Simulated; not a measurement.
Results of r²SCAN+rVV10 (PAW) for chalcopyrite ZnSiP₂.

Settings: plane-wave cutoff 560 eV, 10×10×10 k mesh, Fermi–Dirac smearing 0.01 eV, scalar-relativistic PAW data made under PBE.

Cell (relaxed at this level):

```
CELL_PARAMETERS angstrom
     -2.68128     2.68128     5.22117
      2.68128    -2.68128     5.22117
      2.68128     2.68128    -5.22117
ATOMIC_POSITIONS crystal
  Zn 0.00000 0.00000 0.00000
  Zn 0.75000 0.25000 0.50000
  Si 0.50000 0.50000 0.00000
  Si 0.25000 0.75000 0.50000
  P  0.87500 0.85870 0.48370
  P  0.14130 0.62500 0.01630
  P  0.37500 0.39130 0.51630
  P  0.60870 0.12500 0.98370
```

Question: Predict the bulk modulus, band gap and pressure derivative B′ of the bulk modulus.

Answer: 
* **bulk modulus**: 96.1 GPa
* **band gap**: 1.49 eV (direct)
* **pressure derivative B′ of the bulk modulus**: 4.4

Measured, for comparison: band gap 2.1 eV (temperature not stated, no zero-point or thermal correction, single crystal, optical, our sources range from 2.07 to 2.30; as tabulated in Martinez et al. (2015), arXiv:1506.05371). Computed (rounded) less measured: band gap -0.61 eV (-0.58 eV to -0.81 eV over the range).

Note: the bulk modulus comes from volumes at which shape and atoms were relaxed.

The computed numbers hold no vibrational or temperature effects.
